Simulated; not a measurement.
# Data sheet: PtS (DFT)

PtS:
```
CELL_PARAMETERS angstrom
      3.44630     0.00000     0.00000
      0.00000     3.44630     0.00000
      0.00000     0.00000     6.04593
ATOMIC_POSITIONS crystal
  Pt 0.50000 0.00000 0.50000
  Pt 0.00000 0.50000 0.00000
  S  0.00000 0.00000 0.75000
  S  0.00000 0.00000 0.25000
```

Space group P4_2/mmc (No. 131); conventional cell a = 3.446 Å, b = 3.446 Å, c = 6.046 Å, α = 90.00°, β = 90.00°, γ = 90.00°.

Method: LDA (plane waves, PAW). Structure relaxed to zero pressure with the same functional. Other levels are named where they apply.

Cell and energy:

* **Volume per atom**: 17.95 Å³
* **Density**: 10.51 g/cm³
* **Formation energy from the elements (no fitted shifts)**: -491 meV/atom

Electronic structure:

* **Band gap**: 0.56 eV (direct)
* **Valence-band maximum**: at M
* **Conduction-band minimum**: at M
* **Electron effective mass**: 0.80, 1.4, 1.4 mₑ (principal values)

Mechanics:

* **Bulk modulus (Birch–Murnaghan fit)**: 146 GPa
* **Pressure derivative B′**: 3.8

Measured values beside these (the calculation is for a static lattice, so differences also hold thermal and zero-point effects unless the basis says static lattice):

```tsv
quantity	measured	LDA	basis and source
gap (eV)	0.80	0.56 (no spin–orbit coupling)	room temperature; as given in M. J. van Setten, M. Giantomassi, X. Gonze et al., Physical review. B. (2017), arXiv:1709.07349
```

The workflow started from a Materials Project entry (that database holds measured and hypothetical structures alike); the Crystallography Open Database files this formula in space group No. 131, but the cells were not matched. Whether it is the stable phase at ambient conditions was not checked. The cell was relaxed with LDA under the symmetry of its start; its stability against distortions is not shown here. The run is not spin-polarised. The references are the lowest solids computed at this level, not always the standard phases. Spin–orbit coupling is left out wherever it is not named.

Potentials: the later of the program's two PAW sets.
